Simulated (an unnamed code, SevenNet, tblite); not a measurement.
How well does each level of theory give the lattice parameter a of litharge PbO?

Reference value: 3.975 Å (measured, room temperature, not corrected to a static lattice, our sources range from 3.964 to 3.975; as tabulated in Canepa et al. (2012), arXiv:1204.2842).

| level (code) | value (Å) |
|---|---|
| GFN1-xTB (tblite) | 3.914 |
| SevenNet-l3i5 | 4.058 |
| LDA (unnamed code) | [?] |
| PBE (unnamed code) | 4.056 |
| PBE-D4 (unnamed code) | [?] |
| r²SCAN+rVV10 (unnamed code) | 3.979 |
| PBE0 (unnamed code) | 3.979 |

Fill in the missing entries.


- LDA (unnamed code), value (Å): 3.944
- PBE-D4 (unnamed code), value (Å): 4.037

Differences against the reference: GFN1-xTB -1.53 %, SevenNet-l3i5 +2.09 %, LDA -0.78 %, PBE +2.04 %, PBE-D4 +1.56 %, r²SCAN+rVV10 +0.10 %, PBE0 +0.10 %.

The reference is not for a static lattice or low temperature, so close values are not ranked against it. Off by more than 1.25 %, or 1.75 % on the side where a correction would as a rule narrow the miss (bounds picked here): SevenNet-l3i5 (+2.09 %), PBE (+2.04 %), PBE-D4 (+1.56 %).

The reference isn't brought to a static lattice, while the calculations are for one, so the differences are not the levels' errors alone.  Density-functional levels without +SOC have no spin–orbit coupling. GFN1-xTB: the method was fitted mainly to molecules. GFN1-xTB: the run uses a supercell at the zone centre in place of a k mesh. LDA: LDA has no dispersion term either, though it tends to give short spacings of layers, chains or molecules. SevenNet-l3i5, PBE, PBE0: the relaxed cell of this layered solid lies over 5 % above the published volume, mostly through a long c, where the minimum can be shallow. PBE0's close a thus doesn't mean a good cell: its c is 5.58 Å, against 5.01 Å with r²SCAN+rVV10. PBE, PBE0: the cell comes from a level without a dispersion term, which matters for the spacing of layers, chains or molecules. PBE-D4: a distance lies near a switch of the dispersion term, which can move the cell. Cutoffs and k meshes differ between the levels. The unnamed code's density-functional and Hartree–Fock values are scalar-relativistic unless marked +SOC, with PAW data made under PBE.

Machine-learned potentials (SevenNet-l3i5) are trained on DFT data: a solid inside that data is no test of them.

Differences are worked out from the printed values.
